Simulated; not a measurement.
# SiPO+ (triplet): one geometry, many settings

What do other methods and options give for SiPO+ (triplet) at this geometry, and how long do they take?

Method: the settings change from run to run; program: unnamed code, Gaussian basis.

25 further runs of the same task are left out: 5 for a known fault of the program, 8 that didn't finish, 12 set aside as unsound or not needed.

## Step 1: The system

The geometry is a PBE0/def2-TZVP stationary point (not a proven minimum) of the parent state, kept for this charge and spin.

3 atoms, charge 1, spin multiplicity 3.

Atoms are counted from 1 here; the program's logs count them from 0.

Bond lengths: O1–Si2 1.512 Å, Si2–P3 2.058 Å. Angles: O1–Si2–P3 180.0°.

## Step 2: CASSCF(6,5)/STO-3G

in.yaml reads:

```yaml
crystal:
  periodic: [false, false, false]
  atoms:
    - {symbol: O, position_ang: [0.000000, 0.000000, 1.693600]}
    - {symbol: Si, position_ang: [0.000000, 0.000000, 0.182000]}
    - {symbol: P, position_ang: [0.000000, 0.000000, -1.875600]}
basis:
  gaussian: {orbitals: STO-3G, fitting: {mean_field: def2-universal-jkfit}}
total_charge: 1
magnetization: {spin_polarized: false, initial_magnetization: 2}
correlation: {active_space: {window: {electrons: 6, orbitals: 5}}}
```

Command:

```
$ dft run in.yaml --threads 1 --pin off --events-out ev --progress --plain --max-ram 2393MiB
```

The program printed:

```text
Functional definition: HF
  name "HF"
  cite "Fock, Z. Phys. 61, 126 (1930) doi:10.1007/BF01340294"
  parent pbe
  exchange = exact_x
  correlation = 0
333 factors; integrals over basis functions are off by at most 8.1e-3 eV
mean field evaluation 1: about -18929.6322 eV, gradient 4.6e1 eV
mean field evaluation 2: about -18850.8396 eV, gradient 1.4e2 eV
mean field evaluation 4: about -18941.3975 eV, gradient 3.7e0 eV
mean field evaluation 8: about -18941.4532 eV, gradient 1.4e-1 eV
mean field evaluation 16: about -18936.1727 eV, gradient 3.0e0 eV
mean field evaluation 32: about -18940.1127 eV, gradient 7.5e-1 eV
mean field -18941.45332522 eV, -696.0855707237 hartree, gradient 1.2e-6 eV, S^2 2.000000; 2 other end points of the search recorded, 0 dependent functions left out
reference -18941.45332522 eV, -696.0855707237 hartree; 19, 17 occupied and 4, 6 virtual orbitals, 333 factors
state -18942.78310721 eV, -696.1344393103 hartree
Total energy: -18942.78310721 eV, -696.1344393103 hartree
```

Wall time 1.3 s (1 thread of Arm Neoverse V1, shared host).

From the report: 100 determinants; active occupations 1.99, 1.84, 1.01, 1.00, 0.16.

## Step 3: NEVPT2(2,9)/cc-pVDZ

in.yaml reads:

```yaml
crystal:
  periodic: [false, false, false]
  atoms:
    - {symbol: O, position_ang: [0.000000, 0.000000, 1.693600]}
    - {symbol: Si, position_ang: [0.000000, 0.000000, 0.182000]}
    - {symbol: P, position_ang: [0.000000, 0.000000, -1.875600]}
basis:
  gaussian: {orbitals: cc-pVDZ}
total_charge: 1
magnetization: {spin_polarized: false, initial_magnetization: 2}
correlation: {method: sc_nevpt2, electrons: valence, active_space: {window: {electrons: 2, orbitals: 9}, states: [{multiplicity: 3, weights: [1, 0.5]}], root: 1}}
scf: {lower_state_search: off}
```

The command is unchanged.

The program printed, shortened:

```text
Functional definition: HF
  name "HF"
  cite "Fock, Z. Phys. 61, 126 (1930) doi:10.1007/BF01340294"
  parent pbe
[...]
891 factors; integrals over basis functions are off by at most 2.1e-7 eV
[...]
mean field -19161.33735376 eV, -704.1661597299 hartree, gradient 1.4e-6 eV, S^2 2.000000; 0 other end points of the search recorded, 0 dependent functions left out
reference -19161.33735376 eV, -704.1661597299 hartree; 19, 17 occupied and 31, 33 virtual orbitals, 891 factors
state -19161.49846037 eV, -704.1720802884 hartree
state -19155.87151121 eV, -703.9652937209 hartree
state -19161.49846037 eV, -704.1720802884 hartree; corrected -19170.65847590 eV, -704.5087046502 hartree
state -19155.87151121 eV, -703.9652937209 hartree; corrected -19165.38404366 eV, -704.3148728408 hartree
Total energy: -19165.38404366 eV, -704.3148728408 hartree
Checks for a lower state left out: stability, starts, cluster_reference, orbital_swaps, neighbouring_geometries, increment
```

Run time: 11 s. Hardware: 1 thread of Arm Neoverse V1, shared host.

From the report: 45 determinants; active occupations (of the averaged states) 0.99, 0.66, 0.33, 0.01, 0.00, 0.00, 0.00, 0.00, 0.00.

## Step 4: HF/cc-pVDZ

in.yaml reads:

```yaml
crystal:
  periodic: [false, false, false]
  atoms:
    - {symbol: O, position_ang: [0.000000, 0.000000, 1.693600]}
    - {symbol: Si, position_ang: [0.000000, 0.000000, 0.182000]}
    - {symbol: P, position_ang: [0.000000, 0.000000, -1.875600]}
basis:
  gaussian: {orbitals: cc-pVDZ}
total_charge: 1
magnetization: {spin_polarized: false, initial_magnetization: 2}
hamiltonian: {xc: hf}
output: {orbitals: {seedname: orbitals}}
```

Same command.

The program printed:

```text
Functional definition: HF
  name "HF"
  cite "Fock, Z. Phys. 61, 126 (1930) doi:10.1007/BF01340294"
  parent pbe
  exchange = exact_x
  correlation = 0
504 factors; integrals over basis functions are off by at most 7.3e-4 eV
mean field evaluation 1: about -19148.6332 eV, gradient 7.2e1 eV
mean field evaluation 2: about -19148.6919 eV, gradient 7.1e1 eV
mean field evaluation 4: about -19158.6221 eV, gradient 2.7e1 eV
mean field evaluation 8: about -19161.3107 eV, gradient 8.5e-1 eV
mean field evaluation 16: about -19116.0687 eV, gradient 5.8e1 eV
mean field evaluation 32: about -19152.9408 eV, gradient 3.8e1 eV
mean field evaluation 64: about -19156.4715 eV, gradient 3.6e0 eV
mean field evaluation 96: about -19152.3967 eV, gradient 2.4e1 eV
mean field -19161.33722497 eV, -704.1661549967 hartree, gradient 8.9e-5 eV, S^2 2.000000; 0 other end points of the search recorded, 0 dependent functions left out
reference -19161.33722497 eV, -704.1661549967 hartree; 19, 17 occupied and 31, 33 virtual orbitals, 504 factors
Total energy: -19161.33722497 eV, -704.1661549967 hartree
```

It took 0.85 s on 1 thread of Arm Neoverse V1, shared host.

## Step 5: MP2 on ROHF/cc-pVDZ

Changes to in.yaml since step 4:

```diff
@@ -10,3 +10,3 @@
 magnetization: {spin_polarized: false, initial_magnetization: 2}
-hamiltonian: {xc: hf}
-output: {orbitals: {seedname: orbitals}}
+correlation: {method: mp2, electrons: all}
+output: {forces: true}
```

Launched as before.

The program printed, shortened:

```text
Functional definition: HF
  name "HF"
  cite "Fock, Z. Phys. 61, 126 (1930) doi:10.1007/BF01340294"
  parent pbe
[...]
504 factors; integrals over basis functions are off by at most 7.3e-4 eV
[...]
mean field -19161.33722497 eV, -704.1661549967 hartree, gradient 1.7e-6 eV, S^2 2.000000; 7 other end points of the search recorded, 0 dependent functions left out
[...]
reference -19161.33722497 eV, -704.1661549967 hartree; 19, 17 occupied and 31, 33 virtual orbitals, 504 factors
second order -9.99666802 eV of doubles, -0.08002255 eV of singles
[...]
Total energy: -19171.41391554 eV, -704.5364665449 hartree
Atom 0 at     0.000000     0.000000     1.693600 Å, force    -0.000000    -0.000000     2.022569 eV/Å
Atom 1 at     0.000000     0.000000     0.182000 Å, force     0.000000     0.000000     1.407411 eV/Å
Atom 2 at     0.000000     0.000000    -1.875600 Å, force    -0.000000    -0.000000    -3.429980 eV/Å
Dipole moment:    -0.000000    -0.000000    -0.752192 e Å
```

Run time: 4.8 s. Hardware: 1 thread of Arm Neoverse V1, shared host.

## Step 6: CCSD(T) on UHF/cc-pVDZ

in.yaml reads:

```yaml
crystal:
  periodic: [false, false, false]
  atoms:
    - {symbol: O, position_ang: [0.000000, 0.000000, 1.693600]}
    - {symbol: Si, position_ang: [0.000000, 0.000000, 0.182000]}
    - {symbol: P, position_ang: [0.000000, 0.000000, -1.875600]}
basis:
  gaussian: {orbitals: cc-pVDZ, point_charges: [{charge: -1.00, position_ang: [3.523, 0.580, -0.040]}]}
total_charge: 1
magnetization: {spin_polarized: true, initial_magnetization: 2}
hamiltonian: {pseudopotentials: {relativity: scalar}}
correlation: {method: ccsd_t, electrons: all, diis_vectors: 1}
```

Launched as before.

The program printed, shortened:

```text
Functional definition: HF
  name "HF"
  cite "Fock, Z. Phys. 61, 126 (1930) doi:10.1007/BF01340294"
  parent pbe
[...]
504 factors; integrals over basis functions are off by at most 7.3e-4 eV
[...]
mean field -19201.65576599 eV, -705.6478340503 hartree, gradient 2.0e-6 eV, S^2 2.039964; 10 other end points of the search recorded, 0 dependent functions left out
determinant -19201.65576599 eV, -705.6478340503 hartree, with singles and doubles -19211.84042542 eV, -706.0221133809 hartree
determinant -19199.86305111 eV, -705.5819529937 hartree, with singles and doubles -19209.17495375 eV, -705.9241591039 hartree
determinant -19199.53542453 eV, -705.5699129389 hartree, with singles and doubles -19208.85123820 eV, -705.9122627767 hartree
determinant -19198.64968465 eV, -705.5373625988 hartree, with singles and doubles -19208.90650671 eV, -705.9142938570 hartree
reference -19201.65576599 eV, -705.6478340503 hartree; 19, 17 occupied and 31, 33 virtual orbitals, 504 factors
second order -9.77862936 eV of doubles, -0.00000000 eV of singles
cycle   1  -10.18587738 eV  change   -1.2e-3 eV  update   3.4e-3
[...]
cycle  17  -10.18750368 eV  change    2.5e-5 eV  update   3.2e-5
perturbative correction -0.47461011 eV, -0.0174415997 hartree
Total energy: -19212.31787977 eV, -706.0396595049 hartree
Relativity: scalar
```

It took 28 s on 1 thread of Arm Neoverse V1, shared host; peak memory 0.25 GiB.

From the report: ⟨S²⟩ of the determinant 2.040 (pure triplet: 2.00); correlation -10.6621 eV; T1 0.022; largest double amplitude 0.05.

## Step 7: The runs in one table

```
                                                         level  correlated  functions  energy (eV)    time
                                            CASSCF(6,5)/STO-3G                     23  -18942.7831   1.3 s
            NEVPT2(2,9)/cc-pVDZ (excited root 1 of an average)     valence         50  -19165.3840    11 s
                                                    HF/cc-pVDZ                     50  -19161.3372  0.85 s
                                           MP2 on ROHF/cc-pVDZ         all         50  -19171.4139   4.8 s
CCSD(T) on UHF/cc-pVDZ (beside a point charge, relativity set)         all         50  -19212.3179    28 s
```

## Step 8: Results

| quantity | value |
| --- | --- |
| runs | 5 |
| quickest | HF/cc-pVDZ, 0.85 s |
| slowest | CCSD(T) on UHF/cc-pVDZ (beside a point charge, relativity set), 28 s |

What this shows: Total energies in different bases, with other cores or another treatment of relativity can't be set against each other. CCSD(T) on UHF/cc-pVDZ (beside a point charge, relativity set) took 32 times as long as HF/cc-pVDZ; the jobs differ in more than the method.
